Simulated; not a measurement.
# BH₇OSi: a spread of methods and bases, part 2 of 2

Gaussian basis; the settings change from run to run. The steps go on from the part before.

## (9) B2GP-PLYP/def2-mTZVP

Set apart from the defaults: multiplicity 3, coordinates scaled by 1.12, density fitting with cc-pVTZ-jkfit.

The input, in.yaml:

```yaml
crystal:
  periodic: [false, false, false]
  atoms:
    - {symbol: B, position_ang: [-1.178325, 0.713444, -0.787338]}
    - {symbol: O, position_ang: [0.625351, 0.352163, -0.569737]}
    - {symbol: Si, position_ang: [0.907358, -0.675806, 1.006763]}
    - {symbol: H, position_ang: [-1.612681, -0.212138, -1.672764]}
    - {symbol: H, position_ang: [-1.243433, 1.998033, -1.187275]}
    - {symbol: H, position_ang: [-1.620860, 0.498272, 0.484801]}
    - {symbol: H, position_ang: [1.129486, 0.081272, -1.480454]}
    - {symbol: H, position_ang: [-0.085764, -1.997511, 1.024154]}
    - {symbol: H, position_ang: [0.673521, 0.336945, 2.287213]}
    - {symbol: H, position_ang: [2.498534, -1.151906, 0.897774]}
basis:
  gaussian: {orbitals: def2-mTZVP, fitting: {mean_field: cc-pVTZ-jkfit}}
magnetization: {spin_polarized: true, initial_magnetization: 2}
hamiltonian: {xc: {name: B2GP-PLYP}}
output: {forces: true}
```

Command:

```sh
$ dft run in.yaml --threads 4 --pin off --events-out ev --progress --plain --max-ram 10444MiB
```

Standard output:

```text
Functional definition: B2GP-PLYP
  name "B2GP-PLYP"
  cite "Karton, Tarnopolsky, Lamère, Schatz & Martin, J. Phys. Chem. A 112, 12868 (2008) doi:10.1021/jp801805p"
  cite "Becke, Phys. Rev. A 38, 3098 (1988) doi:10.1103/PhysRevA.38.3098"
  cite "Lee, Yang & Parr, Phys. Rev. B 37, 785 (1988) doi:10.1103/PhysRevB.37.785"
  parameter a = 0.65
  parameter c = 0.36
  exchange = (1 - a)*b88_x + a*exact_x
  correlation = (1 - c)*lyp_c + c*(mp2_os + mp2_ss)
489 factors; integrals over basis functions are off by at most 2.5e-1 eV
mean field evaluation 1: about -10689.7688 eV, gradient 2.9e1 eV
mean field evaluation 2: about -10689.7691 eV, gradient 2.9e1 eV
mean field evaluation 4: about -10693.9756 eV, gradient 3.8e0 eV
mean field evaluation 8: about -10694.3774 eV, gradient 5.6e-1 eV
mean field evaluation 16: about -10694.4120 eV, gradient 1.0e-1 eV
mean field evaluation 32: about -10694.4603 eV, gradient 1.7e0 eV
mean field evaluation 64: about -10694.6121 eV, gradient 2.2e-1 eV
mean field -10694.61690635 eV, -393.0199222368 hartree, gradient 8.7e-6 eV, S^2 2.016174; 10 other end points of the search recorded, 0 dependent functions left out
7 core orbitals not correlated: weight in the atoms' cores, before any rotation towards them, 1.000 or more for the frozen orbitals, at most 0.000 for the correlated occupied ones
reference -10694.61705004 eV, -393.0199275173 hartree; 11, 9 occupied and 68, 70 virtual orbitals, 489 factors
second order -12.34056695 eV of doubles, -0.00000000 eV of singles
the calculation of the forces begins
Total energy: -10699.05965415 eV, -393.1831902068 hartree
Atom 0 at    -1.178325     0.713444    -0.787338 Å, force     1.370263    -0.128365     2.994240 eV/Å
Atom 1 at     0.625351     0.352163    -0.569737 Å, force    -3.393186    -0.364952    -1.683622 eV/Å
Atom 2 at     0.907358    -0.675806     1.006763 Å, force     1.018168    -0.902034     1.702131 eV/Å
Atom 3 at    -1.612681    -0.212138    -1.672764 Å, force     1.112089     1.390993     0.371892 eV/Å
Atom 4 at    -1.243433     1.998033    -1.187275 Å, force    -0.108143    -2.052443     0.024561 eV/Å
Atom 5 at    -1.620860     0.498272     0.484801 Å, force     0.888053     0.747893    -2.702612 eV/Å
Atom 6 at     1.129486     0.081272    -1.480454 Å, force    -0.214496     0.497623     0.562660 eV/Å
Atom 7 at    -0.085764    -1.997511     1.024154 Å, force     1.351716     1.722307     0.126868 eV/Å
Atom 8 at     0.673521     0.336945     2.287213 Å, force     0.322984    -1.556769    -1.677353 eV/Å
Atom 9 at     2.498534    -1.151906     0.897774 Å, force    -2.347447     0.645748     0.281235 eV/Å
Dipole moment:    -0.140488     0.020734    -0.234359 e Å
```

Wall time 8 s (4 threads of Arm Neoverse V1, shared host).

Largest force 3.805 eV/Å, dipole 1.32 D, ⟨S²⟩ 2.016.

## (10) HF/cc-pVTZ-DK

Options: unrestricted orbitals, a grid of angular degree 47, relativity set to none.

The input, in.yaml:

```yaml
crystal:
  periodic: [false, false, false]
  atoms:
    - {symbol: B, position_ang: [-1.052076, 0.637004, -0.702980]}
    - {symbol: O, position_ang: [0.558349, 0.314431, -0.508694]}
    - {symbol: Si, position_ang: [0.810141, -0.603398, 0.898896]}
    - {symbol: H, position_ang: [-1.439894, -0.189409, -1.493539]}
    - {symbol: H, position_ang: [-1.110208, 1.783958, -1.060067]}
    - {symbol: H, position_ang: [-1.447197, 0.444886, 0.432858]}
    - {symbol: H, position_ang: [1.008469, 0.072564, -1.321834]}
    - {symbol: H, position_ang: [-0.076575, -1.783492, 0.914423]}
    - {symbol: H, position_ang: [0.601358, 0.300844, 2.042154]}
    - {symbol: H, position_ang: [2.230834, -1.028487, 0.801584]}
basis:
  gaussian: {orbitals: cc-pVTZ-DK, final_grid: {core_spheres: 20, valence_spheres: 16, degree: 47}}
magnetization: {spin_polarized: true, initial_magnetization: 0}
hamiltonian: {xc: {name: HF}, pseudopotentials: {relativity: none}}
output: {forces: true}
```

Launched as before.

Standard output:

```text
Functional definition: HF
  name "HF"
  cite "Fock, Z. Phys. 61, 126 (1930) doi:10.1007/BF01340294"
  parent pbe
  exchange = exact_x
  correlation = 0
1239 factors; their error is unknown
mean field evaluation 1: about -10677.1444 eV, gradient 2.1e1 eV
mean field evaluation 2: about -10679.0592 eV, gradient 1.0e1 eV
mean field evaluation 4: about -10679.4513 eV, gradient 4.4e-1 eV
mean field evaluation 8: about -10679.6719 eV, gradient 2.3e-3 eV
mean field -10679.67193596 eV, -392.4707047048 hartree, gradient 1.9e-5 eV, S^2 0.000000; 0 other end points of the search recorded, 0 dependent functions left out
the calculation of the forces begins
reference -10679.67193596 eV, -392.4707047048 hartree; 17, 17 occupied and 175, 175 virtual orbitals, 1239 factors
WARN: the results are in doubt because the basis set is contracted for relativity, which is off
Total energy: -10679.67193596 eV, -392.4707047048 hartree
Atom 0 at    -1.052076     0.637004    -0.702980 Å, force    -0.425444     0.197011    -0.043340 eV/Å
Atom 1 at     0.558349     0.314431    -0.508694 Å, force     0.640459    -0.626219    -0.572475 eV/Å
Atom 2 at     0.810141    -0.603398     0.898896 Å, force     0.234084     0.055123    -0.041609 eV/Å
Atom 3 at    -1.439894    -0.189409    -1.493539 Å, force     0.045363     0.076159     0.039943 eV/Å
Atom 4 at    -1.110208     1.783958    -1.060067 Å, force    -0.001763    -0.112534     0.004994 eV/Å
Atom 5 at    -1.447197     0.444886     0.432858 Å, force    -0.033007     0.064476    -0.177159 eV/Å
Atom 6 at     1.008469     0.072564    -1.321834 Å, force    -0.465729     0.298602     0.900404 eV/Å
Atom 7 at    -0.076575    -1.783492     0.914423 Å, force     0.144973     0.172698    -0.006094 eV/Å
Atom 8 at     0.601358     0.300844     2.042154 Å, force     0.041203    -0.153402    -0.141688 eV/Å
Atom 9 at     2.230834    -1.028487     0.801584 Å, force    -0.180139     0.028085     0.037024 eV/Å
Dipole moment:     0.753402    -0.373557     0.082993 e Å
In doubt: the basis set is contracted for relativity, which is off
```

Wall time 1.6 s (4 threads of Arm Neoverse V1, shared host); peak memory 0.45 GiB.

Largest force 1.063 eV/Å, dipole 4.06 D, ⟨S²⟩ 0.000. The log holds a warning on this run.

## (11) The runs in one table

```
                 level  charge  multiplicity  geometry  functions  energy (eV)   time
     PBEsol/def2-mTZVP      -1             2    shaken         86   -10676.046  1.2 s
      CCSD/aug-cc-pVDZ       0             1    shaken        136   -10694.914  3.8 s
       r2SCAN0/pcseg-2       0             1   relaxed        192   -10713.979  2.4 s
         B97M-V/STO-3G       0             3   relaxed         26   -10577.720  1.9 s
       wB97X-V/pcseg-2       1             2   relaxed        192   -10703.908   11 s
rPW86-PBE/ANO-RCC-VTZP       0             1   relaxed        192   -10749.422  6.5 s
       B97/aug-cc-pVTZ       0             1   relaxed        303   -10714.726  8.5 s
  B2GP-PLYP/def2-mTZVP       0             3    scaled         86   -10699.060    8 s
         HF/cc-pVTZ-DK       0             1   relaxed        192   -10679.672  1.6 s
```

## (12) Outcome

The summary covers parts 1 to 2.

| quantity | value |
| --- | --- |
| runs | 9 |
| quickest | PBEsol/def2-mTZVP, 1.2 s |
| slowest | wB97X-V/pcseg-2, 11 s |
| spread of total energies, same state and geometry | 69.8 eV |

wB97X-V/pcseg-2 took 9 times as long as PBEsol/def2-mTZVP. The jobs differ in tasks and options as well as level. The totals spread over 70 eV; they can't be compared across methods or bases. Some of these runs are scalar-relativistic and others not, which shifts the totals of all-electron atoms past neon by eV; core potentials, where a basis has them, take the core out of the total altogether. At the PBE0-D4/def2-TZVP geometry and in the same state, runs without warnings or point charges leave forces up to 0.41 eV/Å (B97/aug-cc-pVTZ).
